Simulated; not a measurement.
**AlBH (quartet): one geometry, many settings at distance B1–Al2 = 4.184 Å**

What do other methods and options give for AlBH (quartet) at this geometry, and how long do they take?

The runs use an electronic-structure code, Gaussian basis; the settings change from run to run.

26 further runs of the same task are left out: 22 that didn't finish, 4 set aside as unsound or not needed.

### Step 1. What is computed

The geometry derives from a PBE0/def2-TZVP stationary point (not a proven minimum). One bond is set to the value named and the two fragments are kept rigid.

3 atoms, charge 0, spin multiplicity 4.

Atoms are counted from 1 here; the program's logs count them from 0.

Bond lengths: B1–H3 1.185 Å.

### Step 2. MP2 on ROHF/aug-cc-pVDZ

in.yaml reads:

```yaml
crystal:
  periodic: [false, false, false]
  atoms:
    - {symbol: B, position_ang: [0.000000, 0.000000, 0.999633]}
    - {symbol: Al, position_ang: [0.000000, 0.000000, -3.184367]}
    - {symbol: H, position_ang: [0.000000, 0.000000, 2.184733]}
basis:
  gaussian: {orbitals: aug-cc-pVDZ}
magnetization: {spin_polarized: false, initial_magnetization: 3}
correlation: {method: mp2, electrons: outside_noble_gas}
output: {forces: true}
```

Launch:

```sh
> dft run in.yaml --threads 1 --pin off --events-out ev --progress --plain --max-ram 2393MiB
```

The program printed, cut to the lines that bear on the results:

```text
Functional definition: HF
  name "HF"
  cite "Fock, Z. Phys. 61, 126 (1930) doi:10.1007/BF01340294"
  parent pbe
[...]
588 factors; integrals over basis functions are off by at most 3.4e-4 eV
[...]
mean field -7264.96618707 eV, -266.9825830040 hartree, gradient 2.2e-6 eV, S^2 3.750000; 15 other end points of the search recorded, 0 dependent functions left out
[...]
6 core orbitals not correlated: weight in the atoms' cores, before any rotation towards them, 1.000 or more for the frozen orbitals, at most 0.000 for the correlated occupied ones
reference -7264.96618707 eV, -266.9825830040 hartree; 5, 2 occupied and 48, 51 virtual orbitals, 588 factors
second order -2.04640685 eV of doubles, -0.07547377 eV of singles
[...]
Total energy: -7267.08806770 eV, -267.0605606786 hartree
Atom 0 at     0.000000     0.000000     0.999633 Å, force     0.000000    -0.000000    -0.390826 eV/Å
Atom 1 at     0.000000     0.000000    -3.184367 Å, force    -0.000000    -0.000000     0.073903 eV/Å
Atom 2 at     0.000000     0.000000     2.184733 Å, force    -0.000000     0.000000     0.316923 eV/Å
Dipole moment:    -0.000000    -0.000000     0.031361 e Å
```

Wall time 4.9 s (1 thread of Arm Neoverse V1, shared host).

### Step 3. CASCI(3,9)/6-31G

in.yaml, as its differences from that of step 2:

```diff
@@ -7,5 +7,4 @@
 basis:
-  gaussian: {orbitals: aug-cc-pVDZ}
+  gaussian: {orbitals: 6-31G}
 magnetization: {spin_polarized: false, initial_magnetization: 3}
-correlation: {method: mp2, electrons: outside_noble_gas}
-output: {forces: true}
+correlation: {active_space: {window: {electrons: 3, orbitals: 9}, fixed_orbitals: true}}
```

The command is unchanged.

The program printed, cut to the lines that bear on the results:

```text
Functional definition: HF
  name "HF"
  cite "Fock, Z. Phys. 61, 126 (1930) doi:10.1007/BF01340294"
  parent pbe
[...]
296 factors; integrals over basis functions are off by at most 2.6e-4 eV
[...]
mean field -7264.24431326 eV, -266.9560546307 hartree, gradient 6.6e-7 eV, S^2 3.750000; 17 other end points of the search recorded, 0 dependent functions left out
reference -7264.24431326 eV, -266.9560546307 hartree; 11, 8 occupied and 13, 16 virtual orbitals, 296 factors
state -7264.24887977 eV, -266.9562224469 hartree
Total energy: -7264.24887977 eV, -266.9562224469 hartree
```

Wall time 0.51 s (1 thread of Arm Neoverse V1, shared host).

From the report: 27 determinants; active occupations 1.00, 1.00, 1.00, 0.00, 0.00, 0.00, 0.00, 0.00, 0.00.

### Step 4. CISD/def2-SVP

in.yaml, as its differences from that of step 3:

```diff
@@ -7,4 +7,4 @@
 basis:
-  gaussian: {orbitals: 6-31G}
+  gaussian: {orbitals: def2-SVP}
 magnetization: {spin_polarized: false, initial_magnetization: 3}
-correlation: {active_space: {window: {electrons: 3, orbitals: 9}, fixed_orbitals: true}}
+correlation: {active_space: {ras: {orbitals: [2, 3, 26], electrons: 7, max_holes: 2, max_particles: 2}, fixed_orbitals: true}}
```

Launched as before.

The program printed, cut to the lines that bear on the results:

```text
Functional definition: HF
  name "HF"
  cite "Fock, Z. Phys. 61, 126 (1930) doi:10.1007/BF01340294"
  parent pbe
[...]
355 factors; integrals over basis functions are off by at most 1.1e-3 eV
[...]
mean field -7262.05640319 eV, -266.8756504184 hartree, gradient 2.4e-6 eV, S^2 3.750000; 17 other end points of the search recorded, 0 dependent functions left out
reference -7262.05640319 eV, -266.8756504184 hartree; 11, 8 occupied and 26, 29 virtual orbitals, 355 factors
state -7264.67567344 eV, -266.9719068251 hartree
Total energy: -7264.67567344 eV, -266.9719068251 hartree
```

Wall time 2.1 s (1 thread of Arm Neoverse V1, shared host).

From the report: 10,048 determinants.

### Step 5. CASSCF(5,9)/6-31G

in.yaml reads:

```yaml
crystal:
  periodic: [false, false, false]
  atoms:
    - {symbol: B, position_ang: [0.000000, 0.000000, 0.999633]}
    - {symbol: Al, position_ang: [0.000000, 0.000000, -3.184367]}
    - {symbol: H, position_ang: [0.000000, 0.000000, 2.184733]}
basis:
  gaussian: {orbitals: 6-31G}
magnetization: {spin_polarized: false, initial_magnetization: 3}
correlation: {active_space: {window: {electrons: 5, orbitals: 9}}}
```

The command is unchanged.

The program printed, cut to the lines that bear on the results:

```text
Functional definition: HF
  name "HF"
  cite "Fock, Z. Phys. 61, 126 (1930) doi:10.1007/BF01340294"
  parent pbe
[...]
296 factors; integrals over basis functions are off by at most 2.6e-4 eV
[...]
mean field -7264.24431326 eV, -266.9560546307 hartree, gradient 6.6e-7 eV, S^2 3.750000; 17 other end points of the search recorded, 0 dependent functions left out
reference -7264.24431326 eV, -266.9560546307 hartree; 11, 8 occupied and 13, 16 virtual orbitals, 296 factors
state -7265.04684839 eV, -266.9855472527 hartree
the orbitals are reached from a further start. From the first start the search ends at -7265.04577490 eV, -266.9855078028 hartree
Total energy: -7265.04684839 eV, -266.9855472527 hartree
```

Run time: 11 s. Hardware: 1 thread of Arm Neoverse V1, shared host.

From the report: 1,134 determinants; active occupations 1.91, 1.00, 1.00, 1.00, 0.04, 0.04, 0.01, 0.01, 0.00.

### Step 6. CISD/6-31++G**

in.yaml, as its differences from that of step 5:

```diff
@@ -7,4 +7,4 @@
 basis:
-  gaussian: {orbitals: 6-31G}
+  gaussian: {orbitals: "6-31++G**"}
 magnetization: {spin_polarized: false, initial_magnetization: 3}
-correlation: {active_space: {window: {electrons: 5, orbitals: 9}}}
+correlation: {active_space: {ras: {orbitals: [8, 3, 37], electrons: 19, max_holes: 2, max_particles: 2}, fixed_orbitals: true}}
```

The command is unchanged.

The program printed, cut to the lines that bear on the results:

```text
Functional definition: HF
  name "HF"
  cite "Fock, Z. Phys. 61, 126 (1930) doi:10.1007/BF01340294"
  parent pbe
[...]
403 factors; integrals over basis functions are off by at most 1.5e-3 eV
[...]
mean field -7264.50259592 eV, -266.9655463434 hartree, gradient 1.0e-6 eV, S^2 3.750000; 15 other end points of the search recorded, 0 dependent functions left out
reference -7264.50259592 eV, -266.9655463434 hartree; 11, 8 occupied and 37, 40 virtual orbitals, 403 factors
state -7267.50273636 eV, -267.0757994710 hartree
Total energy: -7267.50273636 eV, -267.0757994710 hartree
```

Run time: 91 s. Hardware: 1 thread of Arm Neoverse V1, shared host.

From the report: 299,246 determinants.

### Step 7. All runs side by side

Where basis and cores are those of an earlier FCI/6-31G run (-7266.0014 eV), and the state is the same kind, the miss against it is given.

```
                  level         correlated  functions  energy (eV)  from FCI (meV)    time
MP2 on ROHF/aug-cc-pVDZ  outside noble gas         59   -7267.0881                   4.9 s
       CASCI(3,9)/6-31G                            24   -7264.2489          1752.5  0.51 s
          CISD/def2-SVP  outside noble gas         37   -7264.6757                   2.1 s
      CASSCF(5,9)/6-31G                            24   -7265.0468           954.5    11 s
         CISD/6-31++G**                all         48   -7267.5027                    91 s
```

### Step 8. Outcome

| quantity | value |
| --- | --- |
| runs | 5 |
| quickest | CASCI(3,9)/6-31G, 0.51 s |
| slowest | CISD/6-31++G**, 91 s |

In words: Total energies in different bases, with other cores or another treatment of relativity can't be set against each other. CISD/6-31++G** took 178 times as long as CASCI(3,9)/6-31G; the jobs differ in more than the method. Hartree-Fock, CASSCF and CASCI lack dynamic correlation by design.
